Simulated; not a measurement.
Task: CdCl$_{2}$ in space group R-3m (No. 166; Cd on 3a, Cl on 6c) is relaxed with LDA (plane waves, PAW). What lattice parameters of the conventional cell result?

Result: a = 3.767 Å, c = 17.011 Å.

Task: Is it a metal or does it have a gap at this level?

Result: A gap of 3.33 eV, indirect.

Measured, for comparison: gap (eV) 5.70 [compiled measured gap; temperature not stated; as given in Manish Kothakonda, Aaron D. Kaplan, Eric B. Isaacs et al., ACS Materials Au (2022), arXiv:2208.02841] against 3.33. The calculation is for a static lattice.

The first step of the workflow began from a Materials Project structure, measured or hypothetical; the Crystallography Open Database files this formula in space group No. 166, but the cells were not matched. Whether it is the stable phase at ambient conditions was not checked. Symmetry was held in the LDA relaxation; whether a distortion lowers the energy is not shown. A crystal of weakly bound layers computed without a dispersion correction: the cell and the soft elastic constants depend strongly on that. Spin–orbit coupling is left out.

Potentials: the later of the program's two PAW sets.
